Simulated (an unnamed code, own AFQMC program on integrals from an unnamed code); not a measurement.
# BSiH₂ (doublet): quantum Monte Carlo beside coupled cluster at scale of all distances = 1.975, cc-pVDZ

Aim: compute BSiH₂ (doublet) with auxiliary-field quantum Monte Carlo on the same integrals as coupled cluster, and set the energies side by side.

Method: cc-pVDZ, frozen cores; program: unnamed code, Gaussian basis, and an in-house AFQMC program on its integrals; all values are calculated.

To be run: PBE (unrestricted); r2SCAN (unrestricted); PBE0 (unrestricted); B3LYP (unrestricted); wB97M-V (unrestricted); B2PLYP (unrestricted); CCSD(T) on UHF; CCSDT(Q) on UHF; Phaseless AFQMC, CISD trial on UHF; CCSD(T) on ROHF; CCSDT(Q) on ROHF; Phaseless AFQMC, CISD trial on ROHF; Phaseless AFQMC, single-determinant trial on ROHF.

4 further runs of the same task are left out: 4 that didn't finish.

### Step 1. The geometry

The geometry derives from a PBE0/def2-TZVP stationary point (not a proven minimum). All distances are scaled together.

4 atoms, charge 0, spin multiplicity 2.

Atoms are counted from 1 here; the program's logs count them from 0.

No contacts short enough for the rule that draws bonds.

### Step 2. PBE (unrestricted)

in.yaml

```yaml
crystal:
  periodic: [false, false, false]
  atoms:
    - {symbol: Si, position_ang: [-0.167877, 0.000001, 0.976218]}
    - {symbol: B, position_ang: [0.174734, -0.000002, -2.867416]}
    - {symbol: H, position_ang: [1.401803, -2.383505, 1.776919]}
    - {symbol: H, position_ang: [1.401805, 2.383507, 1.776915]}
basis:
  gaussian: {orbitals: cc-pVDZ}
magnetization: {spin_polarized: true, initial_magnetization: 1}
hamiltonian: {xc: {name: PBE}}
output: {orbitals: {seedname: orbitals}}
```

Command:

```sh
dft run in.yaml --threads 1 --pin off --events-out ev --progress --plain --max-ram 1382MiB
```

The log of the run:

```text
Functional definition: PBE
  name "PBE"
  cite "Perdew, Burke & Ernzerhof, Phys. Rev. Lett. 77, 3865 (1996) doi:10.1103/PhysRevLett.77.3865"
  parent pbe
  parameter kappa = 0.804
  parameter beta = 0.06672455060314922
  exchange = pbe_x(kappa = kappa, mu = beta*pi^2/3)
  correlation = pbe_c(beta = beta)
508 factors; their error is unknown
mean field evaluation 1: about -8561.2932 eV, gradient 1.8e1 eV
mean field evaluation 2: about -8452.9725 eV, gradient 7.2e1 eV
mean field evaluation 4: about -8468.8838 eV, gradient 6.7e1 eV
mean field evaluation 8: about -8567.8493 eV, gradient 7.9e-1 eV
mean field evaluation 16: about -8568.0391 eV, gradient 3.6e-5 eV
mean field evaluation 32: about -8567.6049 eV, gradient 4.0e0 eV
mean field evaluation 64: about -8567.9181 eV, gradient 1.8e-6 eV
mean field evaluation 96: about -8567.9181 eV, gradient 7.4e-3 eV
mean field evaluation 128: about -8567.3023 eV, gradient 6.1e-2 eV
mean field evaluation 160: about -8567.4378 eV, gradient 2.6e0 eV
mean field evaluation 192: about -8554.9232 eV, gradient 2.6e1 eV
mean field evaluation 224: about -8561.6702 eV, gradient 1.4e1 eV
mean field evaluation 256: about -8567.9706 eV, gradient 1.5e0 eV
mean field -8568.03912128 eV, -314.8696300815 hartree, gradient 1.1e-6 eV, S^2 1.932169; 18 other end points of the search recorded, 0 dependent functions left out
reference -8568.03916888 eV, -314.8696318308 hartree; 11, 10 occupied and 31, 32 virtual orbitals, 508 factors
Total energy: -8568.03916888 eV, -314.8696318308 hartree
```

It took 9 s on 1 thread of Arm Neoverse V2, shared host.

From the report: ⟨S²⟩ of the determinant 1.932 (pure doublet: 0.75). The determinant is far from a pure spin state, so its energy mixes those of several spin states (harmless only where they are near-degenerate, as at dissociation).

### Step 3. r2SCAN (unrestricted)

in.yaml, as its differences from that of step 2:

```diff
@@ -10,3 +10,2 @@
 magnetization: {spin_polarized: true, initial_magnetization: 1}
-hamiltonian: {xc: {name: PBE}}
-output: {orbitals: {seedname: orbitals}}
+hamiltonian: {xc: {name: r2SCAN}}
```

Launched as before.

The log of the run, cut to the lines that bear on the results:

```text
Functional definition: r2SCAN
  name "r2SCAN"
  cite "Furness, Kaplan, Ning, Perdew & Sun, J. Phys. Chem. Lett. 11, 8208 (2020) doi:10.1021/acs.jpclett.0c02405"
  cite "Furness, Kaplan, Ning, Perdew & Sun, J. Phys. Chem. Lett. 11, 9248 (2020) doi:10.1021/acs.jpclett.0c03077"
  parent r2scan
[...]
508 factors; their error is unknown
[...]
mean field -8572.00161627 eV, -315.0152490864 hartree, gradient 9.2e-6 eV, S^2 2.136561; 15 other end points of the search recorded, 0 dependent functions left out
reference -8572.00163079 eV, -315.0152496201 hartree; 11, 10 occupied and 31, 32 virtual orbitals, 508 factors
Total energy: -8572.00163079 eV, -315.0152496201 hartree
```

Wall time 23 s (1 thread of Arm Neoverse V2, shared host).

From the report: ⟨S²⟩ of the determinant 2.137 (pure doublet: 0.75). The determinant is far from a pure spin state, so its energy mixes those of several spin states (harmless only where they are near-degenerate, as at dissociation).

### Step 4. PBE0 (unrestricted)

in.yaml, as its differences from that of step 3:

```diff
@@ -10,2 +10,3 @@
 magnetization: {spin_polarized: true, initial_magnetization: 1}
-hamiltonian: {xc: {name: r2SCAN}}
+hamiltonian: {xc: {name: PBE0}}
+output: {orbitals: {seedname: orbitals}}
```

Same command.

The log of the run, cut to the lines that bear on the results:

```text
Functional definition: PBE0
  name "PBE0"
  cite "Adamo & Barone, J. Chem. Phys. 110, 6158 (1999) doi:10.1063/1.478522"
  cite "Perdew, Burke & Ernzerhof, Phys. Rev. Lett. 77, 3865 (1996) doi:10.1103/PhysRevLett.77.3865"
  parent pbe
[...]
406 factors; integrals over basis functions are off by at most 2.7e-4 eV
[...]
mean field -8568.73212622 eV, -314.8950975434 hartree, gradient 1.0e-5 eV, S^2 2.203510; 12 other end points of the search recorded, 0 dependent functions left out
reference -8568.73216119 eV, -314.8950988285 hartree; 11, 10 occupied and 31, 32 virtual orbitals, 406 factors
Total energy: -8568.73216119 eV, -314.8950988285 hartree
```

Wall time 7 s (1 thread of Arm Neoverse V2, shared host).

From the report: ⟨S²⟩ of the determinant 2.204 (pure doublet: 0.75). The determinant is far from a pure spin state, so its energy mixes those of several spin states (harmless only where they are near-degenerate, as at dissociation).

### Step 5. B3LYP (unrestricted)

in.yaml, as its differences from that of step 4:

```diff
@@ -10,3 +10,2 @@
 magnetization: {spin_polarized: true, initial_magnetization: 1}
-hamiltonian: {xc: {name: PBE0}}
-output: {orbitals: {seedname: orbitals}}
+hamiltonian: {xc: {name: B3LYP}}
```

Same command.

The log of the run, cut to the lines that bear on the results:

```text
Functional definition: B3LYP
  name "B3LYP"
  cite "Stephens, Devlin, Chabalowski & Frisch, J. Phys. Chem. 98, 11623 (1994) doi:10.1021/j100096a001"
  cite "Becke, Phys. Rev. A 38, 3098 (1988) doi:10.1103/PhysRevA.38.3098"
  cite "Lee, Yang & Parr, Phys. Rev. B 37, 785 (1988) doi:10.1103/PhysRevB.37.785"
  cite "Vosko, Wilk & Nusair, Can. J. Phys. 58, 1200 (1980) doi:10.1139/p80-159"
[...]
406 factors; integrals over basis functions are off by at most 2.7e-4 eV
[...]
mean field -8574.11016788 eV, -315.0927369290 hartree, gradient 7.5e-6 eV, S^2 1.987106; 12 other end points of the search recorded, 0 dependent functions left out
reference -8574.11046196 eV, -315.0927477363 hartree; 11, 10 occupied and 31, 32 virtual orbitals, 406 factors
Total energy: -8574.11046196 eV, -315.0927477363 hartree
```

Wall time 7.5 s (1 thread of Arm Neoverse V2, shared host).

From the report: ⟨S²⟩ of the determinant 1.987 (pure doublet: 0.75). The determinant is far from a pure spin state, so its energy mixes those of several spin states (harmless only where they are near-degenerate, as at dissociation).

### Step 6. wB97M-V (unrestricted)

in.yaml, as its differences from that of step 5:

```diff
@@ -10,2 +10,3 @@
 magnetization: {spin_polarized: true, initial_magnetization: 1}
-hamiltonian: {xc: {name: B3LYP}}
+hamiltonian: {xc: {name: wB97M-V}}
+output: {orbitals: {seedname: orbitals}}
```

Launched as before.

The log of the run, cut to the lines that bear on the results:

```text
Functional definition: wB97M-V
  name "wB97M-V"
  cite "Mardirossian & Head-Gordon, J. Chem. Phys. 144, 214110 (2016) doi:10.1063/1.4952647"
  cite "Becke, J. Chem. Phys. 107, 8554 (1997) doi:10.1063/1.475007"
  cite "Vydrov & Van Voorhis, J. Chem. Phys. 133, 244103 (2010) doi:10.1063/1.3521275"
  # Of w^i u^j: cxij and so on, Table III.
[...]
  gx(w, u) = 1 - cx + cx01*u + cx10*w
  gss(w, u) = css00 + css04*u^4 + css10*w + css20*w^2 + css43*w^4*u^3
  gos(w, u) = cos00 + cos10*w + (cos20 + cos21*u)*w^2 + (cos60 + cos61*u)*w^6
[...]
      + integral(e_c_pw_mod_opposite_spin*gos(b97_w_opposite, b97_u_opposite)) + vv10(b, c)
406 factors; integrals over basis functions are off by at most 2.7e-4 eV
149 factors; integrals over basis functions are off by at most 3.7e-5 eV
[...]
mean field -8571.88242596 eV, -315.0108689233 hartree, gradient 7.0e-6 eV, S^2 2.159548; 12 other end points of the search recorded, 0 dependent functions left out
reference -8571.88246967 eV, -315.0108705297 hartree; 11, 10 occupied and 31, 32 virtual orbitals, 406 factors
Total energy: -8571.88246967 eV, -315.0108705297 hartree
```

Wall time 33 s (1 thread of Arm Neoverse V2, shared host).

From the report: ⟨S²⟩ of the determinant 2.160 (pure doublet: 0.75). The determinant is far from a pure spin state, so its energy mixes those of several spin states (harmless only where they are near-degenerate, as at dissociation).

### Step 7. B2PLYP (unrestricted)

in.yaml, as its differences from that of step 6:

```diff
@@ -10,3 +10,3 @@
 magnetization: {spin_polarized: true, initial_magnetization: 1}
-hamiltonian: {xc: {name: wB97M-V}}
-output: {orbitals: {seedname: orbitals}}
+hamiltonian: {xc: {name: B2PLYP}}
+correlation: {electrons: outside_noble_gas}
```

Launched as before.

The log of the run, cut to the lines that bear on the results:

```text
Functional definition: B2PLYP
  name "B2PLYP"
  cite "Grimme, J. Chem. Phys. 124, 034108 (2006) doi:10.1063/1.2148954"
  cite "Becke, Phys. Rev. A 38, 3098 (1988) doi:10.1103/PhysRevA.38.3098"
  cite "Lee, Yang & Parr, Phys. Rev. B 37, 785 (1988) doi:10.1103/PhysRevB.37.785"
[...]
406 factors; integrals over basis functions are off by at most 2.7e-4 eV
[...]
mean field -8568.05111718 eV, -314.8700709228 hartree, gradient 1.3e-6 eV, S^2 2.347894; 14 other end points of the search recorded, 0 dependent functions left out
6 core orbitals not correlated: weight in the atoms' cores, before any rotation towards them, 1.000 or more for the frozen orbitals, at most 0.000 for the correlated occupied ones
reference -8568.05130425 eV, -314.8700777976 hartree; 5, 4 occupied and 31, 32 virtual orbitals, 406 factors
second order -3.26928488 eV of doubles, -0.00000000 eV of singles
Total energy: -8568.93401117 eV, -314.9025166785 hartree
```

It took 9.5 s on 1 thread of Arm Neoverse V2, shared host.

From the report: ⟨S²⟩ of the determinant 2.348 (pure doublet: 0.75). The determinant is far from a pure spin state, so its energy mixes those of several spin states (harmless only where they are near-degenerate, as at dissociation).

### Step 8. CCSD(T) on UHF

in.yaml, as its differences from that of step 7:

```diff
@@ -10,3 +10,2 @@
 magnetization: {spin_polarized: true, initial_magnetization: 1}
-hamiltonian: {xc: {name: B2PLYP}}
-correlation: {electrons: outside_noble_gas}
+correlation: {method: ccsd_t, electrons: outside_noble_gas, hamiltonian_folder: ham}
```

Launched as before.

The log of the run, cut to the lines that bear on the results:

```text
Functional definition: HF
  name "HF"
  cite "Fock, Z. Phys. 61, 126 (1930) doi:10.1007/BF01340294"
  parent pbe
[...]
406 factors; integrals over basis functions are off by at most 2.7e-4 eV
[...]
mean field -8554.94485053 eV, -314.3884245072 hartree, gradient 4.5e-7 eV, S^2 2.572706; 35 other end points of the search recorded, 0 dependent functions left out
determinant -8554.94485053 eV, -314.3884245072 hartree, with singles and doubles -8558.51509937 eV, -314.5196287318 hartree
determinant -8554.91643040 eV, -314.3873800865 hartree, with singles and doubles -8558.48151267 eV, -314.5183944435 hartree
determinant -8554.81546139 eV, -314.3836695440 hartree, with singles and doubles -8558.37441313 eV, -314.5144586081 hartree
determinant -8554.80774347 eV, -314.3833859155 hartree, with singles and doubles -8558.36937509 eV, -314.5142734634 hartree
[...]
determinant -8554.52419896 eV, -314.3729658472 hartree, with singles and doubles -8558.02723552 eV, -314.5017000662 hartree
determinant -8554.51630640 eV, -314.3726758008 hartree, with singles and doubles -8558.15450916 eV, -314.5063772863 hartree
determinant -8553.35863579 eV, -314.3301321905 hartree, with singles and doubles -8558.42236545 eV, -314.5162208232 hartree
6 core orbitals not correlated: weight in the atoms' cores, before any rotation towards them, 1.000 or more for the frozen orbitals, at most 0.000 for the correlated occupied ones
reference -8554.94485053 eV, -314.3884245072 hartree; 5, 4 occupied and 31, 32 virtual orbitals, 406 factors
second order -2.34626138 eV of doubles, -0.00000000 eV of singles
cycle   1  -3.64920461 eV  change   -2.0e-7 eV  update   7.2e-6
[...]
cycle   4  -3.64921009 eV  change   -1.7e-6 eV  update   4.6e-6
perturbative correction -0.11442207 eV, -0.0042049335 hartree
Total energy: -8558.70848269 eV, -314.5267354380 hartree
```

Wall time 32 s (1 thread of Arm Neoverse V2, shared host).

From the report: ⟨S²⟩ of the determinant 2.573 (pure doublet: 0.75); correlation -3.7636 eV; T1 0.049; largest double amplitude 0.13. The determinant is far from a pure spin state, so its energy mixes those of several spin states (harmless only where they are near-degenerate, as at dissociation).

This run also writes the integrals to the folder ham.

### Step 9. CCSDT(Q) on UHF

in.yaml, as its differences from that of step 8:

```diff
@@ -10,2 +10,2 @@
 magnetization: {spin_polarized: true, initial_magnetization: 1}
-correlation: {method: ccsd_t, electrons: outside_noble_gas, hamiltonian_folder: ham}
+correlation: {method: ccsdt_q, electrons: outside_noble_gas}
```

Launched as before.

The log of the run, cut to the lines that bear on the results:

```text
Functional definition: HF
  name "HF"
  cite "Fock, Z. Phys. 61, 126 (1930) doi:10.1007/BF01340294"
  parent pbe
[...]
745 factors; integrals over basis functions are off by at most 1.6e-7 eV
[...]
mean field -8554.94490594 eV, -314.3884265435 hartree, gradient 4.8e-6 eV, S^2 2.572709; 35 other end points of the search recorded, 0 dependent functions left out
determinant -8554.94490594 eV, -314.3884265435 hartree, with singles and doubles -8558.51514893 eV, -314.5196305534 hartree
determinant -8554.91645594 eV, -314.3873810252 hartree, with singles and doubles -8558.48153488 eV, -314.5183952596 hartree
determinant -8554.81552627 eV, -314.3836719280 hartree, with singles and doubles -8558.37447275 eV, -314.5144607988 hartree
determinant -8554.80781010 eV, -314.3833883641 hartree, with singles and doubles -8558.36943653 eV, -314.5142757212 hartree
[...]
determinant -8554.52425029 eV, -314.3729677332 hartree, with singles and doubles -8558.02726655 eV, -314.5017012066 hartree
determinant -8554.51635727 eV, -314.3726776702 hartree, with singles and doubles -8558.15453935 eV, -314.5063783957 hartree
determinant -8553.35865263 eV, -314.3301328094 hartree, with singles and doubles -8558.42239324 eV, -314.5162218446 hartree
6 core orbitals not correlated: weight in the atoms' cores, before any rotation towards them, 1.000 or more for the frozen orbitals, at most 0.000 for the correlated occupied ones
reference -8554.94490594 eV, -314.3884265435 hartree; 5, 4 occupied and 31, 32 virtual orbitals, 745 factors
second order -2.34627047 eV of doubles, -0.00000000 eV of singles
cycle   1  -3.06329576 eV  change   -7.2e-1 eV  update   9.0e-2
[...]
cycle  95  -3.94402959 eV  change   -4.1e-7 eV  update   1.1e-6
perturbative correction -0.02126285 eV, -0.0007813954 hartree
Total energy: -8558.91019839 eV, -314.5341483530 hartree
```

It took 71 s on 1 thread of Arm Neoverse V2, shared host.

From the report: ⟨S²⟩ of the determinant 2.573 (pure doublet: 0.75); correlation -3.9653 eV; T1 0.093; largest double amplitude 0.27. The determinant is far from a pure spin state, so its energy mixes those of several spin states (harmless only where they are near-degenerate, as at dissociation).

### Step 10. Phaseless AFQMC, CISD trial on UHF

It reads the integrals that the CCSD(T) run on this determinant wrote.

Command:

```sh
afqmc ham --method phaseless --trial cisd --walkers 60 --populations 1 --least-time 40 --time-step 0.005 --steps-per-block 50 --equilibration-blocks 40 --max-blocks 300 --target-error 0.00072 --factor-cut 1e-05 --start spin_pure --seed 5635 --release-times 0.24,0.51,0.99,1.62,2.4 --release-step 0.03 --release-every 4 --taylor-order 6
```

The log of the run:

```text
orbitals 36  electrons 5 4  factors 215 of 406
reference energy -314.38842451 Eh
CCSD correlation -0.13410539 Eh in 40 cycles, weight of the determinant in the CISD state 0.7710
energy of the start -314.483112 Eh
 block  time / (1/Eh)  mean weight  energy / Eh
     1     0.250  1.0001  -314.493398
     2     0.500  0.9993  -314.502556
     3     0.750  1.0015  -314.510148
     4     1.000  1.0015  -314.514794
     5     1.250  1.0000  -314.517423
     6     1.500  1.0009  -314.518464
     7     1.750  0.9989  -314.520537
     8     2.000  1.0008  -314.524797
     9     2.250  1.0007  -314.525560
    10     2.500  0.9999  -314.536877
    17     4.250  1.0009  -314.530165
    25     6.250  0.9997  -314.531288
    33     8.250  1.0001  -314.542719
    41    10.250  1.0008  -314.525811
    49    12.250  0.9993  -314.524709
    57    14.250  0.9994  -314.528123
    65    16.250  0.9993  -314.546281
    73    18.250  1.0012  -314.530436
    81    20.250  0.9997  -314.535604
    89    22.250  1.0020  -314.539909
    97    24.250  1.0032  -314.536523
   105    26.250  1.0008  -314.529685
   113    28.250  0.9982  -314.531063
   121    30.250  0.9988  -314.535203
   129    32.250  0.9941  -314.536058
   137    34.250  0.9986  -314.533539
   145    36.250  1.0002  -314.528300
   153    38.250  1.0014  -314.535624
   161    40.250  1.0014  -314.528409
   169    42.250  1.0002  -314.522586
   177    44.250  0.9861  -314.543417
   185    46.250  1.0019  -314.529067
   193    48.250  1.0013  -314.524936
   201    50.250  1.0019  -314.539403
   209    52.250  1.0033  -314.529974
   217    54.250  1.0009  -314.529334
   225    56.250  1.0009  -314.539635
   233    58.250  1.0010  -314.534667
   241    60.250  0.9997  -314.531442
   249    62.250  0.9984  -314.530319
   257    64.250  0.9919  -314.530908
   265    66.250  1.0001  -314.525986
   273    68.250  0.9974  -314.530247
   281    70.250  1.0015  -314.530786
   289    72.250  0.9994  -314.528609
   297    74.250  0.9999  -314.537905
   305    76.250  0.9997  -314.536399
   313    78.250  1.0026  -314.530949
   321    80.250  1.0014  -314.528419
   329    82.250  0.9997  -314.532317
   337    84.250  1.0014  -314.528258
blocks merged  error / Eh  count
     1  0.000333  300
     2  0.000428  150
     4  0.000553  75
     8  0.000707  37
    16  0.000663  18
    32  0.000693  9
released: time / (1/Eh)  energy / Eh  error  mean overlap
  0.24  -314.533039  0.000864  1.0014
  0.51  -314.532796  0.000733  1.0116
  0.99  -314.532890  0.000609  1.0267
  1.62  -314.534098  0.001033  1.0197
  2.40  -314.534919  0.001687  1.0324
energy -314.532507 +/- 0.000707 Eh
```

Energy -8558.8655 ± 0.0192 eV. Caveats: constraint bias not in the error.

### Step 11. CCSD(T) on ROHF

in.yaml, as its differences from that of step 9:

```diff
@@ -9,3 +9,3 @@
   gaussian: {orbitals: cc-pVDZ}
-magnetization: {spin_polarized: true, initial_magnetization: 1}
-correlation: {method: ccsdt_q, electrons: outside_noble_gas}
+magnetization: {spin_polarized: false, initial_magnetization: 1}
+correlation: {method: ccsd_t, electrons: outside_noble_gas, hamiltonian_folder: ham}
```

Command:

```sh
dft run in.yaml --threads 1 --pin off --events-out ev --progress --plain --max-ram 1382MiB
```

The log of the run, cut to the lines that bear on the results:

```text
Functional definition: HF
  name "HF"
  cite "Fock, Z. Phys. 61, 126 (1930) doi:10.1007/BF01340294"
  parent pbe
[...]
406 factors; integrals over basis functions are off by at most 2.7e-4 eV
[...]
mean field -8551.54367828 eV, -314.2634337323 hartree, gradient 9.0e-7 eV, S^2 0.750000; 15 other end points of the search recorded, 0 dependent functions left out
[...]
determinant -8551.54367828 eV, -314.2634337323 hartree, with singles and doubles -8558.49944567 eV, -314.5190534690 hartree
determinant -8551.34644300 eV, -314.2561854696 hartree, with singles and doubles -8558.37888600 eV, -314.5146229828 hartree
determinant -8551.34089500 eV, -314.2559815840 hartree, with singles and doubles -8558.37779005 eV, -314.5145827077 hartree
determinant -8550.09628531 eV, -314.2102430219 hartree, with singles and doubles -8557.39131548 eV, -314.4783304357 hartree
[...]
determinant -8551.54367828 eV, -314.2634337323 hartree, with singles and doubles -8558.51865513 eV, -314.5197594038 hartree
determinant -8551.34644300 eV, -314.2561854696 hartree, with singles and doubles -8558.38954785 eV, -314.5150147989 hartree
determinant -8551.34089500 eV, -314.2559815840 hartree, with singles and doubles -8558.38753014 eV, -314.5149406492 hartree
[...]
unrestricted determinant -8554.94485053 eV, -314.3884245072 hartree, S^2 2.5727
6 core orbitals not correlated: weight in the atoms' cores, before any rotation towards them, 1.000 or more for the frozen orbitals, at most 0.000 for the correlated occupied ones
reference -8551.54367828 eV, -314.2634337323 hartree; 5, 4 occupied and 31, 32 virtual orbitals, 406 factors
second order -4.36037448 eV of doubles, -0.05703178 eV of singles
cycle   1  -6.97497407 eV  change    2.8e-6 eV  update   7.4e-6
cycle   2  -6.97497244 eV  change    1.6e-6 eV  update   6.9e-6
perturbative correction -0.44232819 eV, -0.0162552610 hartree
Total energy: -8558.96097891 eV, -314.5360145027 hartree
```

It took 7 s on 1 thread of Arm Neoverse V2, shared host.

From the report: correlation -7.4173 eV; T1 0.081; largest double amplitude 0.27.

This run also writes the integrals to the folder ham.

(Continued in part 2 of 2.)
